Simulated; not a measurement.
# C2H2N2: geometry and frequencies

Aim: geometry and frequencies, for C2H2N2, with the cost of each level.

Method: the levels named in each step.

## Step 1: The structure to begin with

Bond lengths: C1–N2 1.139 Å, C3–N4 1.138 Å, C1–H5 1.059 Å, C3–H6 1.057 Å. Angles: N2–C1–H5 179.6°, N4–C3–H6 179.9°.

Coordinates:

```xyz
6

C    -0.3165    0.6365    1.4830
N    -0.2435    1.1278    2.5080
C     0.4678   -1.0761   -2.4550
N     0.0815   -0.6587   -1.4699
H    -0.3782    0.1832    0.5278
H     0.8269   -1.4625   -3.3713
```

## Step 2: A rough first relaxation, PBE-D4/def2-SVP

input.yaml reads:

```yaml
crystal:
  periodic: [false, false, false]
  atoms:
    - { symbol: C, position_ang: [-0.31653, 0.63646, 1.48304] }
    - { symbol: "N", position_ang: [-0.24349, 1.12778, 2.508] }
    - { symbol: C, position_ang: [0.46779, -1.07611, -2.45503] }
    - { symbol: "N", position_ang: [0.0815, -0.65872, -1.4699] }
    - { symbol: H, position_ang: [-0.37822, 0.18317, 0.52781] }
    - { symbol: H, position_ang: [0.82692, -1.46252, -3.37133] }
basis:
  gaussian: { orbitals: def2-SVP }
hamiltonian:
  xc: pbe
  dispersion: d4
relax:
  f_tol: 0.03
  max_steps: 200
```

Run with:

```
> dft run input.yaml --threads 4 --pin off --max-ram 10240MiB --backend cpu --events-out ev --progress --plain --runs-dir out
```

Further steps of the session: Relaxation, PBE0-D4/def2-TZVPP; Frequencies, PBE0-D4/def2-TZVPP.

Q: Predict the outcome of this session. Wanted: C1–N2 at PBE0-D4/def2-TZVPP; C3–N4 at PBE0-D4/def2-TZVPP; frequencies at PBE0-D4/def2-TZVPP.

As calculated:

| quantity | value |
| --- | --- |
| C1–N2 at PBE0-D4/def2-TZVPP | 1.146 Å |
| C3–N4 at PBE0-D4/def2-TZVPP | 1.144 Å |
| frequencies at PBE0-D4/def2-TZVPP | 50 to 3454 cm⁻¹ |

**Reading.** The geometry at PBE0-D4/def2-TZVPP gives a rotational constant B of 0.059521 cm⁻¹ for the commonest isotopes; measured is 0.058257 cm⁻¹ (quoted in “High‐Resolution Infrared Synchrotron Investigation of (HCN)2 and a Semi‐Experimental Determination of the Dissociation Energy D 0”, 2019, pmc:6916300), a miss of +2.2 %. Ground-state constants hold zero-point motion. Measured dipole moment of C2H2N2: 6.023 D (quoted in “High‐Resolution Infrared Synchrotron Investigation of (HCN)2 and a Semi‐Experimental Determination of the Dissociation Energy D 0”, 2019, pmc:6916300). This calculation gives 6.94 D (+15.2 %). That is PBE0-D4/def2-TZVPP. No mode is imaginary, so the geometry is a minimum.

**Sources of the measured values.**

“High‐Resolution Infrared Synchrotron Investigation of (HCN)2 and a Semi‐Experimental Determination of the Dissociation Energy D 0”, 2019, pmc:6916300 quotes, for the gas of C2H2N2: rotational constant 0.058257 cm⁻¹; dipole moment 6.023 ± 0.031 D.

Cost: 3 timed runs behind this (inputs of 6 atoms) took 3.2 to 24 s of wall time each, on 4 threads of Arm Neoverse V1. For example: PBE0-D4/def2-TZVPP relaxation, 7.5 s; PBE0-D4/def2-TZVPP vibrational analysis, 24 s. This isn't a like-for-like benchmark. The hosts were shared, and the program was a development build.
